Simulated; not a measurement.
Rock-salt RbI, relaxed (plane waves) with several semilocal functionals. Each gives its own volume and its own bulk modulus:

| level | V0 (Å³/atom) | bulk modulus (GPa) | ln V0 | ln B0 |
|---|---|---|---|---|
| LDA | 44.829 | 14.67 | 3.8029 | 2.6858 |
| r²SCAN | 50.654 | 11.02 | 3.9250 | 2.3997 |
| PBE | 52.483 | 9.384 | 3.9605 | 2.2390 |

Question: Fit a straight line to ln B0 against ln V0. What does it predict for PBEsol, whose volume is 48.499 Å³/atom?

Answer: With x = ln V0 and y = ln B0: means 3.89613 and 2.44150; Σ(Δx Δy) = -0.03702, Σ(Δx²) = 0.01367, so the slope is -2.71. At x = 3.8815 the line gives y = 2.44150 + (-2.71) × (3.8815 − 3.89613) = 2.4811, or 11.95 GPa. The run with PBEsol gives 11.05 GPa, -7.5 % from the line. The rows used scatter about it by up to 3.7 %, while the largest value lies 56 % above the smallest. For comparison, PBE's own equation of state has B′ = 4.9, the slope −d ln B/d ln V at a fixed functional; the two needn't agree, since functionals also differ at one volume.

Measured: 13.1 GPa (measured, 4 K, zero-point motion not removed; as tabulated in Doll and Stoll (1998), arXiv:cond-mat/9801031).

The program's density-functional and Hartree–Fock values are scalar-relativistic unless marked +SOC, with PAW data made under PBE.

The program is a quantum-chemistry and plane-wave code.
